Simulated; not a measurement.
# Li2− (quartet): B2PLYP, PBE-QIDH over a scan of the distance Li1–Li2, aug-cc-pVTZ

Aim: run Li2− (quartet) with these functionals over a scan of the distance Li1–Li2, and hold them against the top wave-function level at the same points.

The runs use an electronic-structure code, Gaussian basis; aug-cc-pVTZ, all electrons in the functionals, frozen cores in the correlation of double hybrids and RPA.

Plan: B2PLYP, PBE-QIDH, at 2.589 Å; 2.960 Å; 3.251 Å; 3.521 Å; 4.040 Å; 4.428 Å; 5.160 Å; 6.033 Å; 7.289 Å; 8.731 Å; 11.089 Å.

32 further runs of the same task are left out: 17 for a known fault of the program, 11 that didn't finish, 4 set aside as unsound or not needed.

## Step 1: What is computed

The geometry derives from a PBE0/def2-TZVPD stationary point (not a proven minimum). One bond is set to the value named and the two fragments are kept rigid.

2 atoms, charge -1, spin multiplicity 4.

Atoms are counted from 1 here; the program's logs count them from 0.

No contacts short enough for the rule that draws bonds.

No dispersion term is added.

The geometry shown and the zero of energy belong to the point 3.251 Å. The yardstick, FCI, and other wave-function levels (R restricted, U unrestricted, valence and pair active spaces) come from earlier runs.

## Step 2: B2PLYP, 2.589 Å

Input file in.yaml:

```yaml
crystal:
  periodic: [false, false, false]
  atoms:
    - {symbol: Li, position_ang: [0.000000, 0.000000, 0.000000]}
    - {symbol: Li, position_ang: [0.000000, 0.000000, 2.589000]}
basis:
  gaussian: {orbitals: aug-cc-pVTZ}
total_charge: -1
magnetization: {spin_polarized: true, initial_magnetization: 3}
hamiltonian: {xc: {name: B2PLYP}}
correlation: {electrons: outside_noble_gas}
```

Run with:

```
$ dft run in.yaml --threads 1 --pin off --events-out ev --progress --plain --max-ram 2393MiB
```

What it wrote, cut to the lines that bear on the results:

```text
Functional definition: B2PLYP
  name "B2PLYP"
  cite "Grimme, J. Chem. Phys. 124, 034108 (2006) doi:10.1063/1.2148954"
  cite "Becke, Phys. Rev. A 38, 3098 (1988) doi:10.1103/PhysRevA.38.3098"
  cite "Lee, Yang & Parr, Phys. Rev. B 37, 785 (1988) doi:10.1103/PhysRevB.37.785"
[...]
444 factors; integrals over basis functions are off by at most 9.4e-4 eV
[...]
mean field -406.38028581 eV, -14.9342000492 hartree, gradient 2.1e-7 eV, S^2 3.750024; 23 other end points of the search recorded, 0 dependent functions left out
2 core orbitals not correlated: weight in the atoms' cores, before any rotation towards them, 1.000 or more for the frozen orbitals, at most 0.000 for the correlated occupied ones
reference -406.38041217 eV, -14.9342046926 hartree; 3, 0 occupied and 87, 90 virtual orbitals, 444 factors
second order -0.21445246 eV of doubles, -0.00000000 eV of singles
Total energy: -406.43831433 eV, -14.9363325579 hartree
```

Run time: 72 s. Hardware: 1 thread of Arm Neoverse V1, shared host.

From the report: ⟨S²⟩ of the determinant 3.750 (pure quartet: 3.75).

## Step 3: B2PLYP, 2.960 Å

Changes to in.yaml since step 2:

```diff
@@ -4,3 +4,3 @@
     - {symbol: Li, position_ang: [0.000000, 0.000000, 0.000000]}
-    - {symbol: Li, position_ang: [0.000000, 0.000000, 2.589000]}
+    - {symbol: Li, position_ang: [0.000000, 0.000000, 2.960000]}
 basis:
```

Launched as before.

What it wrote, cut to the lines that bear on the results:

```text
Functional definition: B2PLYP
  name "B2PLYP"
  cite "Grimme, J. Chem. Phys. 124, 034108 (2006) doi:10.1063/1.2148954"
  cite "Becke, Phys. Rev. A 38, 3098 (1988) doi:10.1103/PhysRevA.38.3098"
  cite "Lee, Yang & Parr, Phys. Rev. B 37, 785 (1988) doi:10.1103/PhysRevB.37.785"
[...]
446 factors; integrals over basis functions are off by at most 4.3e-4 eV
[...]
mean field -406.56954131 eV, -14.9411550604 hartree, gradient 5.7e-6 eV, S^2 3.750022; 20 other end points of the search recorded, 0 dependent functions left out
2 core orbitals not correlated: weight in the atoms' cores, before any rotation towards them, 1.000 or more for the frozen orbitals, at most 0.000 for the correlated occupied ones
reference -406.56966100 eV, -14.9411594588 hartree; 3, 0 occupied and 87, 90 virtual orbitals, 446 factors
second order -0.14304037 eV of doubles, -0.00000000 eV of singles
Total energy: -406.60828190 eV, -14.9425787507 hartree
```

Wall time 46 s (1 thread of Arm Neoverse V1, shared host).

From the report: ⟨S²⟩ of the determinant 3.750 (pure quartet: 3.75).

## Step 4: B2PLYP, 3.251 Å

Changes to in.yaml since step 3:

```diff
@@ -4,3 +4,3 @@
     - {symbol: Li, position_ang: [0.000000, 0.000000, 0.000000]}
-    - {symbol: Li, position_ang: [0.000000, 0.000000, 2.960000]}
+    - {symbol: Li, position_ang: [0.000000, 0.000000, 3.250800]}
 basis:
```

The command is unchanged.

What it wrote, cut to the lines that bear on the results:

```text
Functional definition: B2PLYP
  name "B2PLYP"
  cite "Grimme, J. Chem. Phys. 124, 034108 (2006) doi:10.1063/1.2148954"
  cite "Becke, Phys. Rev. A 38, 3098 (1988) doi:10.1103/PhysRevA.38.3098"
  cite "Lee, Yang & Parr, Phys. Rev. B 37, 785 (1988) doi:10.1103/PhysRevB.37.785"
[...]
446 factors; integrals over basis functions are off by at most 5.5e-4 eV
[...]
mean field -406.62629482 eV, -14.9432407133 hartree, gradient 3.8e-6 eV, S^2 3.750020; 16 other end points of the search recorded, 0 dependent functions left out
2 core orbitals not correlated: weight in the atoms' cores, before any rotation towards them, 1.000 or more for the frozen orbitals, at most 0.000 for the correlated occupied ones
reference -406.62641813 eV, -14.9432452450 hartree; 3, 0 occupied and 87, 90 virtual orbitals, 446 factors
second order -0.14463769 eV of doubles, -0.00000000 eV of singles
Total energy: -406.66547031 eV, -14.9446803860 hartree
```

Run time: 27 s. Hardware: 1 thread of Arm Neoverse V1, shared host.

From the report: ⟨S²⟩ of the determinant 3.750 (pure quartet: 3.75).

## Step 5: B2PLYP, 3.521 Å

Changes to in.yaml since step 4:

```diff
@@ -4,3 +4,3 @@
     - {symbol: Li, position_ang: [0.000000, 0.000000, 0.000000]}
-    - {symbol: Li, position_ang: [0.000000, 0.000000, 3.250800]}
+    - {symbol: Li, position_ang: [0.000000, 0.000000, 3.521000]}
 basis:
```

Launched as before.

What it wrote, cut to the lines that bear on the results:

```text
Functional definition: B2PLYP
  name "B2PLYP"
  cite "Grimme, J. Chem. Phys. 124, 034108 (2006) doi:10.1063/1.2148954"
  cite "Becke, Phys. Rev. A 38, 3098 (1988) doi:10.1103/PhysRevA.38.3098"
  cite "Lee, Yang & Parr, Phys. Rev. B 37, 785 (1988) doi:10.1103/PhysRevB.37.785"
[...]
448 factors; integrals over basis functions are off by at most 6.5e-4 eV
[...]
mean field -406.63650876 eV, -14.9436160690 hartree, gradient 2.0e-6 eV, S^2 3.750019; 18 other end points of the search recorded, 0 dependent functions left out
2 core orbitals not correlated: weight in the atoms' cores, before any rotation towards them, 1.000 or more for the frozen orbitals, at most 0.000 for the correlated occupied ones
reference -406.63663542 eV, -14.9436207233 hartree; 3, 0 occupied and 87, 90 virtual orbitals, 448 factors
second order -0.14740336 eV of doubles, -0.00000000 eV of singles
Total energy: -406.67643432 eV, -14.9450833062 hartree
```

Wall time 27 s (1 thread of Arm Neoverse V1, shared host).

From the report: ⟨S²⟩ of the determinant 3.750 (pure quartet: 3.75).

From 3.251 Å: -0.3 kcal/mol.

## Step 6: B2PLYP, 4.040 Å

Changes to in.yaml since step 5:

```diff
@@ -4,3 +4,3 @@
     - {symbol: Li, position_ang: [0.000000, 0.000000, 0.000000]}
-    - {symbol: Li, position_ang: [0.000000, 0.000000, 3.521000]}
+    - {symbol: Li, position_ang: [0.000000, 0.000000, 4.040000]}
 basis:
```

Launched as before.

What it wrote, cut to the lines that bear on the results:

```text
Functional definition: B2PLYP
  name "B2PLYP"
  cite "Grimme, J. Chem. Phys. 124, 034108 (2006) doi:10.1063/1.2148954"
  cite "Becke, Phys. Rev. A 38, 3098 (1988) doi:10.1103/PhysRevA.38.3098"
  cite "Lee, Yang & Parr, Phys. Rev. B 37, 785 (1988) doi:10.1103/PhysRevB.37.785"
[...]
446 factors; integrals over basis functions are off by at most 1.2e-3 eV
[...]
mean field -406.60354193 eV, -14.9424045603 hartree, gradient 5.0e-6 eV, S^2 3.750019; 18 other end points of the search recorded, 0 dependent functions left out
2 core orbitals not correlated: weight in the atoms' cores, before any rotation towards them, 1.000 or more for the frozen orbitals, at most 0.000 for the correlated occupied ones
reference -406.60367361 eV, -14.9424093991 hartree; 3, 0 occupied and 87, 90 virtual orbitals, 446 factors
second order -0.15410884 eV of doubles, -0.00000000 eV of singles
Total energy: -406.64528299 eV, -14.9439385159 hartree
```

Wall time 25 s (1 thread of Arm Neoverse V1, shared host).

From the report: ⟨S²⟩ of the determinant 3.750 (pure quartet: 3.75).

From 3.251 Å: +0.5 kcal/mol.

## Step 7: B2PLYP, 4.428 Å

Changes to in.yaml since step 6:

```diff
@@ -4,3 +4,3 @@
     - {symbol: Li, position_ang: [0.000000, 0.000000, 0.000000]}
-    - {symbol: Li, position_ang: [0.000000, 0.000000, 4.040000]}
+    - {symbol: Li, position_ang: [0.000000, 0.000000, 4.428000]}
 basis:
```

Launched as before.

What it wrote, cut to the lines that bear on the results:

```text
Functional definition: B2PLYP
  name "B2PLYP"
  cite "Grimme, J. Chem. Phys. 124, 034108 (2006) doi:10.1063/1.2148954"
  cite "Becke, Phys. Rev. A 38, 3098 (1988) doi:10.1103/PhysRevA.38.3098"
  cite "Lee, Yang & Parr, Phys. Rev. B 37, 785 (1988) doi:10.1103/PhysRevB.37.785"
[...]
446 factors; integrals over basis functions are off by at most 1.3e-3 eV
[...]
mean field -406.56373021 eV, -14.9409415063 hartree, gradient 4.5e-6 eV, S^2 3.750019; 14 other end points of the search recorded, 0 dependent functions left out
2 core orbitals not correlated: weight in the atoms' cores, before any rotation towards them, 1.000 or more for the frozen orbitals, at most 0.000 for the correlated occupied ones
reference -406.56386549 eV, -14.9409464777 hartree; 3, 0 occupied and 87, 90 virtual orbitals, 446 factors
second order -0.15910457 eV of doubles, -0.00000000 eV of singles
Total energy: -406.60682372 eV, -14.9425251636 hartree
```

Wall time 25 s (1 thread of Arm Neoverse V1, shared host).

From the report: ⟨S²⟩ of the determinant 3.750 (pure quartet: 3.75).

From 3.251 Å: +1.4 kcal/mol.

## Step 8: B2PLYP, 5.160 Å

Changes to in.yaml since step 7:

```diff
@@ -4,3 +4,3 @@
     - {symbol: Li, position_ang: [0.000000, 0.000000, 0.000000]}
-    - {symbol: Li, position_ang: [0.000000, 0.000000, 4.428000]}
+    - {symbol: Li, position_ang: [0.000000, 0.000000, 5.160000]}
 basis:
```

Launched as before.

What it wrote, cut to the lines that bear on the results:

```text
Functional definition: B2PLYP
  name "B2PLYP"
  cite "Grimme, J. Chem. Phys. 124, 034108 (2006) doi:10.1063/1.2148954"
  cite "Becke, Phys. Rev. A 38, 3098 (1988) doi:10.1103/PhysRevA.38.3098"
  cite "Lee, Yang & Parr, Phys. Rev. B 37, 785 (1988) doi:10.1103/PhysRevB.37.785"
[...]
446 factors; integrals over basis functions are off by at most 1.0e-3 eV
[...]
mean field -406.49257935 eV, -14.9383267606 hartree, gradient 1.9e-6 eV, S^2 3.750020; 11 other end points of the search recorded, 0 dependent functions left out
2 core orbitals not correlated: weight in the atoms' cores, before any rotation towards them, 1.000 or more for the frozen orbitals, at most 0.000 for the correlated occupied ones
reference -406.49273394 eV, -14.9383324418 hartree; 3, 0 occupied and 87, 90 virtual orbitals, 446 factors
second order -0.16589384 eV of doubles, -0.00000000 eV of singles
Total energy: -406.53752528 eV, -14.9399784931 hartree
```

Run time: 27 s. Hardware: 1 thread of Arm Neoverse V1, shared host.

From the report: ⟨S²⟩ of the determinant 3.750 (pure quartet: 3.75).

From 3.251 Å: +3.0 kcal/mol.

## Step 9: B2PLYP, 6.033 Å

Changes to in.yaml since step 8:

```diff
@@ -4,3 +4,3 @@
     - {symbol: Li, position_ang: [0.000000, 0.000000, 0.000000]}
-    - {symbol: Li, position_ang: [0.000000, 0.000000, 5.160000]}
+    - {symbol: Li, position_ang: [0.000000, 0.000000, 6.033000]}
 basis:
```

The command is unchanged.

What it wrote, cut to the lines that bear on the results:

```text
Functional definition: B2PLYP
  name "B2PLYP"
  cite "Grimme, J. Chem. Phys. 124, 034108 (2006) doi:10.1063/1.2148954"
  cite "Becke, Phys. Rev. A 38, 3098 (1988) doi:10.1103/PhysRevA.38.3098"
  cite "Lee, Yang & Parr, Phys. Rev. B 37, 785 (1988) doi:10.1103/PhysRevB.37.785"
[...]
440 factors; integrals over basis functions are off by at most 1.3e-3 eV
[...]
mean field -406.43247808 eV, -14.9361180796 hartree, gradient 4.5e-6 eV, S^2 3.750021; 10 other end points of the search recorded, 0 dependent functions left out
2 core orbitals not correlated: weight in the atoms' cores, before any rotation towards them, 1.000 or more for the frozen orbitals, at most 0.000 for the correlated occupied ones
reference -406.43263793 eV, -14.9361239540 hartree; 3, 0 occupied and 87, 90 virtual orbitals, 440 factors
second order -0.16691980 eV of doubles, -0.00000000 eV of singles
Total energy: -406.47770628 eV, -14.9377801852 hartree
```

Run time: 30 s. Hardware: 1 thread of Arm Neoverse V1, shared host.

From the report: ⟨S²⟩ of the determinant 3.750 (pure quartet: 3.75).

From 3.251 Å: +4.3 kcal/mol.

## Step 10: B2PLYP, 7.289 Å

Changes to in.yaml since step 9:

```diff
@@ -4,3 +4,3 @@
     - {symbol: Li, position_ang: [0.000000, 0.000000, 0.000000]}
-    - {symbol: Li, position_ang: [0.000000, 0.000000, 6.033000]}
+    - {symbol: Li, position_ang: [0.000000, 0.000000, 7.289000]}
 basis:
```

Launched as before.

What it wrote, cut to the lines that bear on the results:

```text
Functional definition: B2PLYP
  name "B2PLYP"
  cite "Grimme, J. Chem. Phys. 124, 034108 (2006) doi:10.1063/1.2148954"
  cite "Becke, Phys. Rev. A 38, 3098 (1988) doi:10.1103/PhysRevA.38.3098"
  cite "Lee, Yang & Parr, Phys. Rev. B 37, 785 (1988) doi:10.1103/PhysRevB.37.785"
[...]
442 factors; integrals over basis functions are off by at most 3.7e-4 eV
[...]
mean field -406.38651069 eV, -14.9344288093 hartree, gradient 7.1e-6 eV, S^2 3.750022; 9 other end points of the search recorded, 0 dependent functions left out
2 core orbitals not correlated: weight in the atoms' cores, before any rotation towards them, 1.000 or more for the frozen orbitals, at most 0.000 for the correlated occupied ones
reference -406.38667274 eV, -14.9344347644 hartree; 3, 0 occupied and 87, 90 virtual orbitals, 442 factors
second order -0.15859528 eV of doubles, -0.00000000 eV of singles
Total energy: -406.42949347 eV, -14.9360083971 hartree
```

It took 40 s on 1 thread of Arm Neoverse V1, shared host.

From the report: ⟨S²⟩ of the determinant 3.750 (pure quartet: 3.75).

From 3.251 Å: +5.4 kcal/mol.

## Step 11: B2PLYP, 8.731 Å

Changes to in.yaml since step 10:

```diff
@@ -4,3 +4,3 @@
     - {symbol: Li, position_ang: [0.000000, 0.000000, 0.000000]}
-    - {symbol: Li, position_ang: [0.000000, 0.000000, 7.289000]}
+    - {symbol: Li, position_ang: [0.000000, 0.000000, 8.731000]}
 basis:
```

Same command.

What it wrote, cut to the lines that bear on the results:

```text
Functional definition: B2PLYP
  name "B2PLYP"
  cite "Grimme, J. Chem. Phys. 124, 034108 (2006) doi:10.1063/1.2148954"
  cite "Becke, Phys. Rev. A 38, 3098 (1988) doi:10.1103/PhysRevA.38.3098"
  cite "Lee, Yang & Parr, Phys. Rev. B 37, 785 (1988) doi:10.1103/PhysRevB.37.785"
[...]
442 factors; integrals over basis functions are off by at most 4.8e-4 eV
[...]
mean field -406.36701979 eV, -14.9337125318 hartree, gradient 1.8e-9 eV, S^2 3.750023; 13 other end points of the search recorded, 0 dependent functions left out
2 core orbitals not correlated: weight in the atoms' cores, before any rotation towards them, 1.000 or more for the frozen orbitals, at most 0.000 for the correlated occupied ones
reference -406.36718719 eV, -14.9337186836 hartree; 3, 0 occupied and 87, 90 virtual orbitals, 442 factors
second order -0.14630006 eV of doubles, -0.00000000 eV of singles
Total energy: -406.40668820 eV, -14.9351703191 hartree
```

Run time: 53 s. Hardware: 1 thread of Arm Neoverse V1, shared host.

From the report: ⟨S²⟩ of the determinant 3.750 (pure quartet: 3.75).

From 3.251 Å: +6.0 kcal/mol.

## Step 12: B2PLYP, 11.089 Å

Changes to in.yaml since step 11:

```diff
@@ -4,3 +4,3 @@
     - {symbol: Li, position_ang: [0.000000, 0.000000, 0.000000]}
-    - {symbol: Li, position_ang: [0.000000, 0.000000, 8.731000]}
+    - {symbol: Li, position_ang: [0.000000, 0.000000, 11.089000]}
 basis:
```

Launched as before.

What it wrote, cut to the lines that bear on the results:

```text
Functional definition: B2PLYP
  name "B2PLYP"
  cite "Grimme, J. Chem. Phys. 124, 034108 (2006) doi:10.1063/1.2148954"
  cite "Becke, Phys. Rev. A 38, 3098 (1988) doi:10.1103/PhysRevA.38.3098"
  cite "Lee, Yang & Parr, Phys. Rev. B 37, 785 (1988) doi:10.1103/PhysRevB.37.785"
[...]
440 factors; integrals over basis functions are off by at most 1.1e-3 eV
[...]
mean field -406.36349901 eV, -14.9335831455 hartree, gradient 1.7e-6 eV, S^2 3.750024; 24 other end points of the search recorded, 0 dependent functions left out
2 core orbitals not correlated: weight in the atoms' cores, before any rotation towards them, 1.000 or more for the frozen orbitals, at most 0.000 for the correlated occupied ones
reference -406.36367426 eV, -14.9335895858 hartree; 3, 0 occupied and 87, 90 virtual orbitals, 440 factors
second order -0.13275869 eV of doubles, -0.00000000 eV of singles
Total energy: -406.39951911 eV, -14.9349068597 hartree
```

Run time: 86 s. Hardware: 1 thread of Arm Neoverse V1, shared host.

From the report: ⟨S²⟩ of the determinant 3.750 (pure quartet: 3.75).

From 3.251 Å: +6.1 kcal/mol.

## Step 13: PBE-QIDH, 2.589 Å

Input file in.yaml:

```yaml
crystal:
  periodic: [false, false, false]
  atoms:
    - {symbol: Li, position_ang: [0.000000, 0.000000, 0.000000]}
    - {symbol: Li, position_ang: [0.000000, 0.000000, 2.589000]}
basis:
  gaussian: {orbitals: aug-cc-pVTZ}
total_charge: -1
magnetization: {spin_polarized: true, initial_magnetization: 3}
hamiltonian: {xc: {name: PBE-QIDH}}
correlation: {electrons: outside_noble_gas}
```

Launched as before.

What it wrote, cut to the lines that bear on the results:

```text
Functional definition: PBE-QIDH
  name "PBE-QIDH"
  cite "Brémond, Sancho-García, Pérez-Jiménez & Adamo, J. Chem. Phys. 141, 031101 (2014) doi:10.1063/1.4890314"
  cite "Perdew, Burke & Ernzerhof, Phys. Rev. Lett. 77, 3865 (1996) doi:10.1103/PhysRevLett.77.3865"
[...]
444 factors; integrals over basis functions are off by at most 9.4e-4 eV
[...]
mean field -406.01735339 eV, -14.9208625287 hartree, gradient 1.4e-6 eV, S^2 3.750009; 13 other end points of the search recorded, 0 dependent functions left out
2 core orbitals not correlated: weight in the atoms' cores, before any rotation towards them, 1.000 or more for the frozen orbitals, at most 0.000 for the correlated occupied ones
reference -406.01736774 eV, -14.9208630558 hartree; 3, 0 occupied and 87, 90 virtual orbitals, 444 factors
second order -0.20904090 eV of doubles, -0.00000000 eV of singles
Total energy: -406.08704804 eV, -14.9234237597 hartree
```

It took 51 s on 1 thread of Arm Neoverse V1, shared host.

From the report: ⟨S²⟩ of the determinant 3.750 (pure quartet: 3.75).

## Step 14: PBE-QIDH, 2.960 Å

Changes to in.yaml since step 13:

```diff
@@ -4,3 +4,3 @@
     - {symbol: Li, position_ang: [0.000000, 0.000000, 0.000000]}
-    - {symbol: Li, position_ang: [0.000000, 0.000000, 2.589000]}
+    - {symbol: Li, position_ang: [0.000000, 0.000000, 2.960000]}
 basis:
```

Same command.

What it wrote, cut to the lines that bear on the results:

```text
Functional definition: PBE-QIDH
  name "PBE-QIDH"
  cite "Brémond, Sancho-García, Pérez-Jiménez & Adamo, J. Chem. Phys. 141, 031101 (2014) doi:10.1063/1.4890314"
  cite "Perdew, Burke & Ernzerhof, Phys. Rev. Lett. 77, 3865 (1996) doi:10.1103/PhysRevLett.77.3865"
[...]
446 factors; integrals over basis functions are off by at most 4.3e-4 eV
[...]
mean field -406.20595608 eV, -14.9277935496 hartree, gradient 1.3e-6 eV, S^2 3.750008; 15 other end points of the search recorded, 0 dependent functions left out
2 core orbitals not correlated: weight in the atoms' cores, before any rotation towards them, 1.000 or more for the frozen orbitals, at most 0.000 for the correlated occupied ones
reference -406.20596817 eV, -14.9277939941 hartree; 3, 0 occupied and 87, 90 virtual orbitals, 446 factors
second order -0.11910722 eV of doubles, -0.00000000 eV of singles
Total energy: -406.24567058 eV, -14.9292530306 hartree
```

Run time: 36 s. Hardware: 1 thread of Arm Neoverse V1, shared host.

From the report: ⟨S²⟩ of the determinant 3.750 (pure quartet: 3.75).

## Step 15: PBE-QIDH, 3.251 Å

Changes to in.yaml since step 14:

```diff
@@ -4,3 +4,3 @@
     - {symbol: Li, position_ang: [0.000000, 0.000000, 0.000000]}
-    - {symbol: Li, position_ang: [0.000000, 0.000000, 2.960000]}
+    - {symbol: Li, position_ang: [0.000000, 0.000000, 3.250800]}
 basis:
```

Same command.

What it wrote, cut to the lines that bear on the results:

```text
Functional definition: PBE-QIDH
  name "PBE-QIDH"
  cite "Brémond, Sancho-García, Pérez-Jiménez & Adamo, J. Chem. Phys. 141, 031101 (2014) doi:10.1063/1.4890314"
  cite "Perdew, Burke & Ernzerhof, Phys. Rev. Lett. 77, 3865 (1996) doi:10.1103/PhysRevLett.77.3865"
[...]
446 factors; integrals over basis functions are off by at most 5.5e-4 eV
[...]
mean field -406.27139005 eV, -14.9301982038 hartree, gradient 1.9e-8 eV, S^2 3.750007; 13 other end points of the search recorded, 0 dependent functions left out
2 core orbitals not correlated: weight in the atoms' cores, before any rotation towards them, 1.000 or more for the frozen orbitals, at most 0.000 for the correlated occupied ones
reference -406.27140255 eV, -14.9301986629 hartree; 3, 0 occupied and 87, 90 virtual orbitals, 446 factors
second order -0.11977918 eV of doubles, -0.00000000 eV of singles
Total energy: -406.31132894 eV, -14.9316659308 hartree
```

Wall time 30 s (1 thread of Arm Neoverse V1, shared host).

From the report: ⟨S²⟩ of the determinant 3.750 (pure quartet: 3.75).

(Part 1 of 2 ends here.)
